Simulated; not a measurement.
Ba:
```
Ba
1.0
    0.00000     3.36316     3.36462
    2.38057     0.00000     3.36462
    2.38057     3.36316     0.00000
Ba
1
Direct
  0.50000   0.50000   0.50000
```

Relaxed with LDA. Special points in fractions of this cell's reciprocal vectors: Γ (0.000, 0.000, 0.000); Y (0.500, 0.000, 0.500); C0 (0.500, 0.250, 0.750); A0 (0.500, 0.750, 0.250); Z (0.500, 0.500, 0.000); B0 (0.999, 0.500, 0.499); D0 (0.001, 0.500, 0.501); T (0.000, 0.500, 0.500); G0 (0.001, 0.501, 0.500); H0 (0.999, 0.499, 0.500); L (0.500, 0.500, 0.500).

List the band energies nearest the Fermi level at these points for DFT-LDA with PAW potentials.

In eV from the Fermi level; about four levels below and three above (degenerate sets whole), none deeper than 8.9 eV; points with the same levels are listed once.

| k | below | above |
|---|---|---|
| Γ | -2.81 | 1.95 1.95 1.95 |
| Y | -1.01 | 0.62 1.83 3.65 |
| C0 | – | 0.69 0.70 0.70 |
| B0 | -0.76 -0.76 | 4.60 4.61 4.61 |
| L | -1.01 | 0.62 1.83 3.64 |

Space group Im-3m (bcc (W type)). The LDA relaxation kept the symmetry of its start. The volume lies 14 % below the measured one (static lattice; 0 K; as given in Gábor I. Csonka, John P. Perdew, Adrienn Ruzsinszky et al., Physical Review B (2009), arXiv:0903.4037). Point labels and valley counts follow the cell and symmetry of the run, lower than the named group. Scalar-relativistic: spin–orbit coupling is off unless named, which matters more the heavier the elements.

Potentials: the earlier of the program's two PAW sets. The files were generated under PBE; for other functionals the program regenerates the frozen cores, and for LDA and PBEsol the local potential too.
